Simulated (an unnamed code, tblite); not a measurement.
# The cluster MgS2: which spin state is lowest

Aim: set other spin states of the cluster MgS2 against its singlet, on many levels of theory.

Computed with the unnamed code, Gaussian basis. Level: as each input shows.

Levels to be run: triplet, relaxed (GFN1-xTB, GFN2-xTB, PBE0-D4/def2-TZVP, PBE-D4/def2-TZVP, r2SCAN-D4/def2-TZVP, HF/def2-TZVP, LDA/def2-TZVP, BHLYP-D4/def2-TZVP, r2SCANh-D4/def2-TZVP, B3LYP-D4/def2-TZVP, HF/STO-3G, CCSD(T)/def2-TZVPP, MP2/def2-TZVP, RPA/def2-TZVP); quintet, relaxed (GFN1-xTB, GFN2-xTB, PBE0-D4/def2-TZVP, PBE-D4/def2-TZVP, r2SCAN-D4/def2-TZVP, HF/def2-TZVP, LDA/def2-TZVP, BHLYP-D4/def2-TZVP, r2SCANh-D4/def2-TZVP, B3LYP-D4/def2-TZVP, HF/STO-3G, CCSD(T)/def2-TZVPP, MP2/def2-TZVP, RPA/def2-TZVP); broken-symmetry singlet, at the geometry of the singlet (PBE0-D4/def2-TZVP, PBE-D4/def2-TZVP, r2SCAN-D4/def2-TZVP); the singlet's energies come from earlier runs.

1 further run of the same task is left out (it didn't finish). Runs told in other sessions of the task aren't counted.

**1. The structure**

The singlet was relaxed beforehand with PBE-D4/def2-TZVP. At that level it is the lowest of the isomers that a small search found.

3 atoms, charge 0, spin multiplicity 1.

Atoms are counted from 1 here; the program's logs count them from 0.

Bond lengths: Mg1–S2 2.251 Å, Mg1–S3 2.251 Å, S2–S3 2.290 Å. Angles: S2–Mg1–S3 61.1°, Mg1–S2–S3 59.4°, Mg1–S3–S2 59.4°.

**2. Relaxing the triplet**

Input file in.yaml:

```yaml
crystal:
  periodic: [false, false, false]
  atoms:
    - {symbol: Mg, position_ang: [-1.101778, -0.034163, 0.674452]}
    - {symbol: S, position_ang: [1.053169, -0.645595, 0.449709]}
    - {symbol: S, position_ang: [0.048609, 0.679758, -1.124162]}
basis:
  gaussian: {orbitals: def2-TZVP}
magnetization: {spin_polarized: true, initial_magnetization: 2}
hamiltonian: {xc: pbe, dispersion: d4}
scf: {omitted_lower_state_checks: [starts]}
output: {orbitals: {seedname: orbitals}}
relax: {f_tol: 0.02, max_steps: 100}
```

Run with:

```sh
> dft run in.yaml --threads 4 --pin off --events-out ev --progress --plain --max-ram 3916MiB
```

Log, cut to the lines that bear on the results:

```text
Functional definition: PBE
  name "PBE"
  cite "Perdew, Burke & Ernzerhof, Phys. Rev. Lett. 77, 3865 (1996) doi:10.1103/PhysRevLett.77.3865"
  parent pbe
[...]
810 factors; their error is unknown
[...]
mean field -27102.97135535 eV, -996.0158262554 hartree, gradient 1.6e-5 eV, S^2 2.003147; 0 other end points of the search recorded, 0 dependent functions left out
[...]
reference -27102.97139400 eV, -996.0158276758 hartree; 23, 21 occupied and 83, 85 virtual orbitals, 810 factors
relax step   1: F+E_penalty+E_count = -27103.05783338 eV  Δ(F+E_penalty+E_count) = +0.000e0 eV  max|allowed force component| = 2.611e0 eV/Å  Δτ_max = 0.0000 Å  (35 SCF iters, accepted)
[...]
810 factors; their error is unknown
mean field -27103.73808951 eV, -996.0440032158 hartree, gradient 1.9e-5 eV, S^2 2.003463; 0 other end points of the search recorded, 0 dependent functions left out
[...]
reference -27103.73812651 eV, -996.0440045758 hartree; 23, 21 occupied and 83, 85 virtual orbitals, 810 factors
Total energy: -27103.82472756 eV, -996.0471871055 hartree
Atom 0 at    -1.274773    -0.039530     0.780355 Å, force    -0.002636    -0.000082     0.001613 eV/Å
Atom 1 at     1.083538    -0.568865     0.308828 Å, force     0.005836    -0.005919     0.006271 eV/Å
Atom 2 at     0.191234     0.608395    -1.089185 Å, force    -0.003200     0.006001    -0.007884 eV/Å
Dipole moment:    -0.361037    -0.011196     0.221010 e Å
Checks for a lower state left out: starts
```

Run time: 5.5 s. Hardware: 4 threads of Intel Xeon Platinum 8259CL at 2.50GHz, shared host.

Along the way:

```csv
step,energy from step 1 (eV),largest force component (eV/Å)
1,0.0000,2.6115
2,-0.6724,0.9595
3,-0.7611,0.3090
4,-0.7668,0.0302
5,-0.7669,0.0079
```

Distances of close pairs at the start and the end, largest changes first:

```csv
bond,before (Å),after (Å),change (Å)
S2–S3,2.290,2.034,-0.256
Mg1–S3,2.251,2.463,+0.211
Mg1–S2,2.251,2.463,+0.211
```

**3. Triplet, GFN1-xTB**

Tight binding, by tblite at 300 K electronic temperature and without a spin-polarisation term:

```python
tblite.interface.Calculator('GFN1-xTB', numbers, positions, charge=0, uhf=2).singlepoint()
```

Energy -219.2306 eV.

**4. Triplet, GFN2-xTB**

Tight binding, by tblite at 300 K electronic temperature and without a spin-polarisation term:

```python
tblite.interface.Calculator('GFN2-xTB', numbers, positions, charge=0, uhf=2).singlepoint()
```

Energy -190.9334 eV.

**5. Triplet, PBE0-D4/def2-TZVP**

start.molden holds the orbitals of an earlier run on this state, given as this run's starting guess.

Input file in.yaml:

```yaml
crystal:
  periodic: [false, false, false]
  atoms:
    - {symbol: Mg, position_ang: [-1.274773, -0.039530, 0.780355]}
    - {symbol: S, position_ang: [1.083538, -0.568865, 0.308828]}
    - {symbol: S, position_ang: [0.191234, 0.608395, -1.089185]}
basis:
  gaussian: {orbitals: def2-TZVP, initial_orbitals: start.molden}
magnetization: {spin_polarized: true, initial_magnetization: 2}
hamiltonian: {xc: pbe0, dispersion: d4}
output: {orbitals: {seedname: orbitals}}
```

Launched as before.

Log, cut to the lines that bear on the results:

```text
Functional definition: PBE0
  name "PBE0"
  cite "Adamo & Barone, J. Chem. Phys. 110, 6158 (1999) doi:10.1063/1.478522"
  cite "Perdew, Burke & Ernzerhof, Phys. Rev. Lett. 77, 3865 (1996) doi:10.1103/PhysRevLett.77.3865"
  parent pbe
[...]
830 factors; their error is unknown
[...]
mean field -27105.85373482 eV, -996.1217517470 hartree, gradient 1.1e-5 eV, S^2 2.007206; 2 other end points of the search recorded, 0 dependent functions left out
reference -27105.85376253 eV, -996.1217527653 hartree; 23, 21 occupied and 83, 85 virtual orbitals, 830 factors
Total energy: -27105.92596004 eV, -996.1244059751 hartree
```

It took 2.2 s on 4 threads of Intel Xeon Platinum 8259CL at 2.50GHz, shared host.

Report: HOMO -5.47 eV, LUMO -3.64 eV (over both spins); ⟨S²⟩ 2.007 (pure: 2.00).

**6. Triplet, PBE-D4/def2-TZVP**

in.yaml, as its differences from that of step 5:

```diff
@@ -9,3 +9,4 @@
 magnetization: {spin_polarized: true, initial_magnetization: 2}
-hamiltonian: {xc: pbe0, dispersion: d4}
+hamiltonian: {xc: pbe, dispersion: d4}
+scf: {omitted_lower_state_checks: [starts]}
 output: {orbitals: {seedname: orbitals}}
```

Same command.

Log, cut to the lines that bear on the results:

```text
Functional definition: PBE
  name "PBE"
  cite "Perdew, Burke & Ernzerhof, Phys. Rev. Lett. 77, 3865 (1996) doi:10.1103/PhysRevLett.77.3865"
  parent pbe
[...]
810 factors; their error is unknown
[...]
mean field -27103.73808951 eV, -996.0440032158 hartree, gradient 2.5e-5 eV, S^2 2.003463; 0 other end points of the search recorded, 0 dependent functions left out
reference -27103.73812651 eV, -996.0440045758 hartree; 23, 21 occupied and 83, 85 virtual orbitals, 810 factors
Total energy: -27103.82472756 eV, -996.0471871055 hartree
Checks for a lower state left out: starts
```

It took 0.9 s on 4 threads of Intel Xeon Platinum 8259CL at 2.50GHz, shared host.

From the report: HOMO -4.65 eV, LUMO -4.54 eV (over both spins); ⟨S²⟩ 2.003 (pure: 2.00).

**7. Triplet, r2SCAN-D4/def2-TZVP**

in.yaml, as its differences from that of step 6:

```diff
@@ -9,3 +9,3 @@
 magnetization: {spin_polarized: true, initial_magnetization: 2}
-hamiltonian: {xc: pbe, dispersion: d4}
+hamiltonian: {xc: r2scan, dispersion: d4}
 scf: {omitted_lower_state_checks: [starts]}
```

Launched as before.

Log, cut to the lines that bear on the results:

```text
Functional definition: r2SCAN
  name "r2SCAN"
  cite "Furness, Kaplan, Ning, Perdew & Sun, J. Phys. Chem. Lett. 11, 8208 (2020) doi:10.1021/acs.jpclett.0c02405"
  cite "Furness, Kaplan, Ning, Perdew & Sun, J. Phys. Chem. Lett. 11, 9248 (2020) doi:10.1021/acs.jpclett.0c03077"
  parent r2scan
[...]
810 factors; their error is unknown
[...]
mean field -27114.15277002 eV, -996.4267356655 hartree, gradient 1.3e-5 eV, S^2 2.007462; 0 other end points of the search recorded, 0 dependent functions left out
reference -27114.15278697 eV, -996.4267362883 hartree; 23, 21 occupied and 83, 85 virtual orbitals, 810 factors
Total energy: -27114.16901428 eV, -996.4273326311 hartree
Checks for a lower state left out: starts
```

Wall time 1.9 s (4 threads of Intel Xeon Platinum 8259CL at 2.50GHz, shared host).

HOMO -4.84 eV, LUMO -4.41 eV (over both spins); ⟨S²⟩ 2.007 (pure: 2.00).

**8. Triplet, HF/def2-TZVP**

in.yaml, as its differences from that of step 7:

```diff
@@ -9,3 +9,3 @@
 magnetization: {spin_polarized: true, initial_magnetization: 2}
-hamiltonian: {xc: r2scan, dispersion: d4}
+hamiltonian: {xc: hf}
 scf: {omitted_lower_state_checks: [starts]}
```

Launched as before.

Log, cut to the lines that bear on the results:

```text
Functional definition: HF
  name "HF"
  cite "Fock, Z. Phys. 61, 126 (1930) doi:10.1007/BF01340294"
  parent pbe
[...]
988 factors; their error is unknown
[...]
mean field -27067.91636399 eV, -994.7275790839 hartree, gradient 1.9e-5 eV, S^2 2.033338; 0 other end points of the search recorded, 0 dependent functions left out
reference -27067.91636399 eV, -994.7275790839 hartree; 23, 21 occupied and 83, 85 virtual orbitals, 988 factors
Total energy: -27067.91636399 eV, -994.7275790839 hartree
Checks for a lower state left out: starts
```

It took 1.3 s on 4 threads of Intel Xeon Platinum 8259CL at 2.50GHz, shared host.

Report: HOMO -7.48 eV, LUMO 0.08 eV (over both spins); ⟨S²⟩ 2.033 (pure: 2.00).

**9. Triplet, LDA/def2-TZVP**

in.yaml, as its differences from that of step 8:

```diff
@@ -9,3 +9,3 @@
 magnetization: {spin_polarized: true, initial_magnetization: 2}
-hamiltonian: {xc: hf}
+hamiltonian: {xc: lda}
 scf: {omitted_lower_state_checks: [starts]}
```

Same command.

Log, cut to the lines that bear on the results:

```text
Functional definition: SPW92
  name "SPW92"
  cite "Dirac, Proc. Camb. Phil. Soc. 26, 376 (1930) doi:10.1017/S0305004100016108"
  cite "Slater, Phys. Rev. 81, 385 (1951) doi:10.1103/PhysRev.81.385"
  cite "Perdew & Wang, Phys. Rev. B 45, 13244 (1992) doi:10.1103/PhysRevB.45.13244"
[...]
810 factors; their error is unknown
[...]
mean field -27016.15940064 eV, -992.8255457631 hartree, gradient 1.8e-5 eV, S^2 2.001620; 0 other end points of the search recorded, 0 dependent functions left out
reference -27016.15943216 eV, -992.8255469212 hartree; 23, 21 occupied and 83, 85 virtual orbitals, 810 factors
Total energy: -27016.15943216 eV, -992.8255469212 hartree
Checks for a lower state left out: starts
```

It took 0.55 s on 4 threads of Intel Xeon Platinum 8259CL at 2.50GHz, shared host.

From the report: HOMO -4.70 eV, LUMO -4.82 eV (over both spins; with the spin held, an empty level of the minority spin lies below the top filled one); ⟨S²⟩ 2.002 (pure: 2.00).

**10. Triplet, BHLYP-D4/def2-TZVP**

in.yaml, as its differences from that of step 9:

```diff
@@ -9,3 +9,3 @@
 magnetization: {spin_polarized: true, initial_magnetization: 2}
-hamiltonian: {xc: lda}
+hamiltonian: {xc: {name: BHLYP}, dispersion: d4}
 scf: {omitted_lower_state_checks: [starts]}
```

Same command.

Log, cut to the lines that bear on the results:

```text
Functional definition: BHLYP
  name "BHLYP"
  cite "Becke, J. Chem. Phys. 98, 1372 (1993) doi:10.1063/1.464304"
  cite "Becke, Phys. Rev. A 38, 3098 (1988) doi:10.1103/PhysRevA.38.3098"
  cite "Lee, Yang & Parr, Phys. Rev. B 37, 785 (1988) doi:10.1103/PhysRevB.37.785"
[...]
911 factors; their error is unknown
[...]
mean field -27116.05201923 eV, -996.4965317866 hartree, gradient 2.3e-5 eV, S^2 2.012733; 0 other end points of the search recorded, 0 dependent functions left out
reference -27116.05215441 eV, -996.4965367545 hartree; 23, 21 occupied and 83, 85 virtual orbitals, 911 factors
Total energy: -27116.19020975 eV, -996.5016101944 hartree
Checks for a lower state left out: starts
```

It took 1.4 s on 4 threads of Intel Xeon Platinum 8259CL at 2.50GHz, shared host.

Report: HOMO -6.10 eV, LUMO -2.60 eV (over both spins); ⟨S²⟩ 2.013 (pure: 2.00).

**11. Triplet, r2SCANh-D4/def2-TZVP**

in.yaml, as its differences from that of step 10:

```diff
@@ -9,3 +9,3 @@
 magnetization: {spin_polarized: true, initial_magnetization: 2}
-hamiltonian: {xc: {name: BHLYP}, dispersion: d4}
+hamiltonian: {xc: {name: r2SCANh}, dispersion: d4}
 scf: {omitted_lower_state_checks: [starts]}
```

Launched as before.

Log, cut to the lines that bear on the results:

```text
Functional definition: r2SCANh
  name "r2SCANh"
  cite "Bursch, Neugebauer, Ehlert & Grimme, J. Chem. Phys. 156, 134105 (2022) doi:10.1063/5.0086040"
  cite "Furness, Kaplan, Ning, Perdew & Sun, J. Phys. Chem. Lett. 11, 8208 (2020) doi:10.1021/acs.jpclett.0c02405"
  cite "Furness, Kaplan, Ning, Perdew & Sun, J. Phys. Chem. Lett. 11, 9248 (2020) doi:10.1021/acs.jpclett.0c03077"
  parent r2scan
[...]
810 factors; their error is unknown
[...]
mean field -27113.96329547 eV, -996.4197726040 hartree, gradient 2.3e-5 eV, S^2 2.008797; 0 other end points of the search recorded, 0 dependent functions left out
reference -27113.96331091 eV, -996.4197731717 hartree; 23, 21 occupied and 83, 85 virtual orbitals, 810 factors
Total energy: -27113.98160782 eV, -996.4204455706 hartree
Checks for a lower state left out: starts
```

Wall time 2.2 s (4 threads of Intel Xeon Platinum 8259CL at 2.50GHz, shared host).

From the report: HOMO -5.14 eV, LUMO -4.05 eV (over both spins); ⟨S²⟩ 2.009 (pure: 2.00).

**12. Triplet, B3LYP-D4/def2-TZVP**

in.yaml, as its differences from that of step 11:

```diff
@@ -9,3 +9,3 @@
 magnetization: {spin_polarized: true, initial_magnetization: 2}
-hamiltonian: {xc: {name: r2SCANh}, dispersion: d4}
+hamiltonian: {xc: {name: B3LYP}, dispersion: d4}
 scf: {omitted_lower_state_checks: [starts]}
```

The command is unchanged.

Log, cut to the lines that bear on the results:

```text
Functional definition: B3LYP
  name "B3LYP"
  cite "Stephens, Devlin, Chabalowski & Frisch, J. Phys. Chem. 98, 11623 (1994) doi:10.1021/j100096a001"
  cite "Becke, Phys. Rev. A 38, 3098 (1988) doi:10.1103/PhysRevA.38.3098"
  cite "Lee, Yang & Parr, Phys. Rev. B 37, 785 (1988) doi:10.1103/PhysRevB.37.785"
  cite "Vosko, Wilk & Nusair, Can. J. Phys. 58, 1200 (1980) doi:10.1139/p80-159"
[...]
830 factors; their error is unknown
[...]
mean field -27117.62289748 eV, -996.5542604976 hartree, gradient 2.2e-5 eV, S^2 2.005826; 0 other end points of the search recorded, 0 dependent functions left out
reference -27117.62309835 eV, -996.5542678791 hartree; 23, 21 occupied and 83, 85 virtual orbitals, 830 factors
Total energy: -27117.76888366 eV, -996.5596253907 hartree
Checks for a lower state left out: starts
```

Wall time 1.2 s (4 threads of Intel Xeon Platinum 8259CL at 2.50GHz, shared host).

HOMO -5.26 eV, LUMO -3.85 eV (over both spins); ⟨S²⟩ 2.006 (pure: 2.00).

**13. Triplet, HF/STO-3G**

in.yaml, as its differences from that of step 12:

```diff
@@ -7,5 +7,5 @@
 basis:
-  gaussian: {orbitals: def2-TZVP, initial_orbitals: start.molden}
+  gaussian: {orbitals: STO-3G}
 magnetization: {spin_polarized: true, initial_magnetization: 2}
-hamiltonian: {xc: {name: B3LYP}, dispersion: d4}
+hamiltonian: {xc: hf}
 scf: {omitted_lower_state_checks: [starts]}
```

The command is unchanged.

Log, cut to the lines that bear on the results:

```text
Functional definition: HF
  name "HF"
  cite "Fock, Z. Phys. 61, 126 (1930) doi:10.1007/BF01340294"
  parent pbe
[...]
278 factors; integrals over basis functions are off by at most 8.7e-5 eV
[...]
mean field -26760.10941491 eV, -983.4158823442 hartree, gradient 4.6e-6 eV, S^2 2.003457; 1 other end points of the search recorded, 0 dependent functions left out
reference -26760.10941491 eV, -983.4158823442 hartree; 23, 21 occupied and 4, 6 virtual orbitals, 278 factors
Total energy: -26760.10941491 eV, -983.4158823442 hartree
Checks for a lower state left out: starts
```

Run time: 0.2 s. Hardware: 4 threads of Intel Xeon Platinum 8259CL at 2.50GHz, shared host.

From the report: HOMO -3.37 eV, LUMO 6.41 eV (over both spins); ⟨S²⟩ 2.003 (pure: 2.00); the next solution that the search met lies 0.004 eV higher.

(Part 1 of 3 ends here.)
